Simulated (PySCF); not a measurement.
# CF (SMILES [C]F): USVWN5/cc-pVTZ

Aim: the vertical ionisation energy of CF at USVWN5/cc-pVTZ, from 2 runs. Input form: a Python script.

The results are computed with PySCF 2.14.0.

4 further runs of the same task are left out: 4 set aside as unsound or not needed. Runs told in other sessions of the task aren't counted.

## 1. Starting point

The species is CF (2 atoms), meant as a doublet with charge 0. SMILES: `[C]F`. The shape is that of a GFN2-xTB optimisation.

Bond lengths: C1–F2 1.274 Å.

## 2. The energy at USVWN5/cc-pVTZ

geometry.xyz reads:

```xyz
2
CF
C      0.000000     0.000000     0.000000
F      0.000000     0.000000     1.274400
```

calc.py reads:

```python
# CF
from pyscf import gto, dft

system = gto.M(
    atom='geometry.xyz',
    basis='cc-pvtz',
    max_memory=1860,
    verbose=4,
    spin=1,
)

mf = dft.UKS(system)
mf.xc = 'svwn'
mf.conv_tol = 1e-10
mf.grids.level = 5
mf.kernel()
if not mf.converged:
    mf = mf.newton().run(mf.mo_coeff, mf.mo_occ)

e_final = mf.e_tot
print(f'total energy: {e_final:.8f} hartree')
```

On the command line:

```console
$ OMP_NUM_THREADS=1 python calc.py
```

The program printed:

```text
PySCF version 2.14.0

[INPUT] num. atoms = 2
[INPUT] num. electrons = 15
[INPUT] charge = 0
[INPUT] spin (= nelec alpha-beta = 2S) = 1
[INPUT] symmetry False subgroup None
[INPUT] Mole.unit = angstrom
[INPUT] Symbol           X                Y                Z      unit          X                Y                Z       unit  Magmom
[INPUT]  1 C      0.000000000000   0.000000000000   0.000000000000 AA    0.000000000000   0.000000000000   0.000000000000 Bohr   0.0
[INPUT]  2 F      0.000000000000   0.000000000000   1.274400000000 AA    0.000000000000   0.000000000000   2.408266973146 Bohr   0.0

nuclear repulsion = 22.4227631745763
number of shells = 18
number of NR pGTOs = 84
number of NR cGTOs = 60
basis = cc-pvtz
ecp = {}

******** <class 'pyscf.dft.uks.UKS'> ********
method = UKS
initial guess = minao
damping factor = 0
level_shift factor = 0
DIIS = <class 'pyscf.scf.diis.CDIIS'>
diis_start_cycle = 1
diis_space = 8
diis_damp = 0
SCF conv_tol = 1e-10
SCF conv_tol_grad = None
SCF max_cycles = 50
direct_scf = True
direct_scf_tol = 1e-13
number electrons alpha = 8  beta = 7
XC library pyscf.dft.libxc version 7.0.0
    S. Lehtola, C. Steigemann, M. J.T. Oliveira, and M. A.L. Marques.,  SoftwareX 7, 1–5 (2018)
XC functionals = svwn
    P. A. M. Dirac.,  Math. Proc. Cambridge Philos. Soc. 26, 376 (1930)
    F. Bloch.,  Z. Phys. 57, 545 (1929)
    S. H. Vosko, L. Wilk, and M. Nusair.,  Can. J. Phys. 58, 1200 (1980)
radial grids:
    Treutler-Ahlrichs [JCP 102, 346 (1995); DOI:10.1063/1.469408] (M4) radial grids

becke partition: Becke, JCP 88, 2547 (1988); DOI:10.1063/1.454033
pruning grids: <function nwchem_prune>
grids dens level: 5
symmetrized grids: False
atomic radii adjust function: <function treutler_atomic_radii_adjust>
small_rho_cutoff = 0
Set gradient conv threshold to 1e-05
tot grids = 86856
init E= -136.985852577911

[... the frontier-level lines of each cycle are left out ...]


cycle= 1 E= -136.818833663237  delta_E= 0.167  |g|= 0.222  |ddm|= 0.93
cycle= 2 E= -136.751008462913  delta_E= 0.0678  |g|= 0.52  |ddm|= 0.278
cycle= 3 E= -136.834062498903  delta_E= -0.0831  |g|= 0.0777  |ddm|= 0.208
cycle= 4 E= -136.836236146676  delta_E= -0.00217  |g|= 0.00929  |ddm|= 0.0415
cycle= 5 E= -136.836259643285  delta_E= -2.35e-05  |g|= 0.00469  |ddm|= 0.0107
cycle= 6 E= -136.83627048748  delta_E= -1.08e-05  |g|= 0.000405  |ddm|= 0.00441
cycle= 7 E= -136.836270570045  delta_E= -8.26e-08  |g|= 0.000158  |ddm|= 0.000487
cycle= 8 E= -136.836270579629  delta_E= -9.58e-09  |g|= 1.54e-05  |ddm|= 8.99e-05
cycle= 9 E= -136.836270579753  delta_E= -1.24e-10  |g|= 6.74e-06  |ddm|= 1.36e-05
cycle= 10 E= -136.836270579769  delta_E= -1.66e-11  |g|= 2.94e-07  |ddm|= 2.88e-06
Extra cycle  E= -136.836270579769  delta_E= 1.99e-13  |g|= 6.24e-07  |ddm|= 4.5e-07
converged SCF energy = -136.836270579769  <S^2> = 0.75191377  2S+1 = 2.0019129
total energy: -136.83627058 hartree
```

Wall time 4.2 s (1 thread of Arm Neoverse V1, shared host); peak memory 0.18 GiB.

## 3. The singlet cation

run.py reads:

```python
from pyscf import gto, dft

mol = gto.M(
    atom='''
C    0.000000   0.000000   0.000000
F    0.000000   0.000000   1.274400
''',
    verbose=4,
    basis='cc-pvtz',
    max_memory=1860,
    spin=0,
    charge=1,
)

myscf = dft.RKS(mol, xc='svwn')
myscf.conv_tol = 1e-10
myscf.grids.level = 5
myscf.kernel()
if not myscf.converged:
    myscf = myscf.newton().run(myscf.mo_coeff, myscf.mo_occ)

e_tot = myscf.e_tot
print('E = %.10f Eh' % e_tot)
```

On the command line:

```console
$ OMP_NUM_THREADS=1 python run.py
```

The program printed:

```text
PySCF version 2.14.0

[INPUT] num. atoms = 2
[INPUT] num. electrons = 14
[INPUT] charge = 1
[INPUT] spin (= nelec alpha-beta = 2S) = 0
[INPUT] symmetry False subgroup None
[INPUT] Mole.unit = angstrom
[INPUT] Symbol           X                Y                Z      unit          X                Y                Z       unit  Magmom
[INPUT]  1 C      0.000000000000   0.000000000000   0.000000000000 AA    0.000000000000   0.000000000000   0.000000000000 Bohr   0.0
[INPUT]  2 F      0.000000000000   0.000000000000   1.274400000000 AA    0.000000000000   0.000000000000   2.408266973146 Bohr   0.0

nuclear repulsion = 22.4227631745763
number of shells = 18
number of NR pGTOs = 84
number of NR cGTOs = 60
basis = cc-pvtz
ecp = {}

******** <class 'pyscf.dft.rks.RKS'> ********
method = RKS
initial guess = minao
damping factor = 0
level_shift factor = 0
DIIS = <class 'pyscf.scf.diis.CDIIS'>
diis_start_cycle = 1
diis_space = 8
diis_damp = 0
SCF conv_tol = 1e-10
SCF conv_tol_grad = None
SCF max_cycles = 50
direct_scf = True
direct_scf_tol = 1e-13
XC library pyscf.dft.libxc version 7.0.0
    S. Lehtola, C. Steigemann, M. J.T. Oliveira, and M. A.L. Marques.,  SoftwareX 7, 1–5 (2018)
XC functionals = svwn
    P. A. M. Dirac.,  Math. Proc. Cambridge Philos. Soc. 26, 376 (1930)
    F. Bloch.,  Z. Phys. 57, 545 (1929)
    S. H. Vosko, L. Wilk, and M. Nusair.,  Can. J. Phys. 58, 1200 (1980)
radial grids:
    Treutler-Ahlrichs [JCP 102, 346 (1995); DOI:10.1063/1.469408] (M4) radial grids

becke partition: Becke, JCP 88, 2547 (1988); DOI:10.1063/1.454033
pruning grids: <function nwchem_prune>
grids dens level: 5
symmetrized grids: False
atomic radii adjust function: <function treutler_atomic_radii_adjust>
small_rho_cutoff = 0
Set gradient conv threshold to 1e-05
Initial guess from minao.
tot grids = 86856
init E= -136.985852577911
  HOMO = -0.346473320846556  LUMO = -0.120110887860198  gap/eV = 6.15964
cycle= 1 E= -136.404898835424  delta_E= 0.581  |g|= 0.528  |ddm|= 1.17
  HOMO = -0.852500908187499  LUMO = -0.646062481122553  gap/eV = 5.61748
cycle= 2 E= -135.865423584473  delta_E= 0.539  |g|= 1.96  |ddm|= 1.06
  HOMO = -0.804308173366341  LUMO = -0.609733658903363  gap/eV = 5.29464
cycle= 3 E= -136.470194420784  delta_E= -0.605  |g|= 0.266  |ddm|= 0.644
  HOMO = -0.760807913906818  LUMO = -0.557965108324308  gap/eV = 5.51963
cycle= 4 E= -136.480072228003  delta_E= -0.00988  |g|= 0.0386  |ddm|= 0.117
  HOMO = -0.756700794491417  LUMO = -0.552749337597749  gap/eV = 5.54980
cycle= 5 E= -136.480251894628  delta_E= -0.00018  |g|= 0.0109  |ddm|= 0.0102
  HOMO = -0.755677468263187  LUMO = -0.552048511687484  gap/eV = 5.54103
cycle= 6 E= -136.480274001281  delta_E= -2.21e-05  |g|= 0.00197  |ddm|= 0.0055
  HOMO = -0.755766284752781  LUMO = -0.552042628984194  gap/eV = 5.54360
cycle= 7 E= -136.480274737605  delta_E= -7.36e-07  |g|= 0.000102  |ddm|= 0.000828
  HOMO = -0.75575769832534  LUMO = -0.552039364947173  gap/eV = 5.54346
cycle= 8 E= -136.480274739371  delta_E= -1.77e-09  |g|= 9.95e-06  |ddm|= 4.44e-05
  HOMO = -0.75575998555443  LUMO = -0.55204132721322  gap/eV = 5.54347
cycle= 9 E= -136.480274739385  delta_E= -1.47e-11  |g|= 1.07e-06  |ddm|= 6.04e-06
  HOMO = -0.755759947974777  LUMO = -0.552041269858105  gap/eV = 5.54347
Extra cycle  E= -136.480274739386  delta_E= -5.68e-14  |g|= 4.82e-07  |ddm|= 5.17e-07
converged SCF energy = -136.480274739386
E = -136.4802747394 Eh
```

It took 2.4 s on 1 thread of Arm Neoverse V1, shared host; peak memory 0.18 GiB.

## 4. Results

At USVWN5/cc-pVTZ:

| quantity | value |
| --- | --- |
| doublet CF: total energy | -136.83627 Eh |
| doublet CF: dipole moment | 0.94 D |
| doublet CF: HOMO energy (highest over α and β) | -4.48 eV |
| doublet CF: LUMO energy (lowest over α and β) | -4.41 eV |
| doublet CF: ⟨S²⟩ | 0.752 |
| singlet cation: total energy | -136.48027 Eh |
| singlet cation: HOMO energy | -20.57 eV |
| singlet cation: LUMO energy | -15.02 eV |
| singlet cation: HOMO–LUMO gap | 5.54 eV |
| vertical ionisation energy (to the singlet cation) | 9.687 eV |

**Reading.** Removing an electron at fixed nuclei costs 9.69 eV (223 kcal/mol).
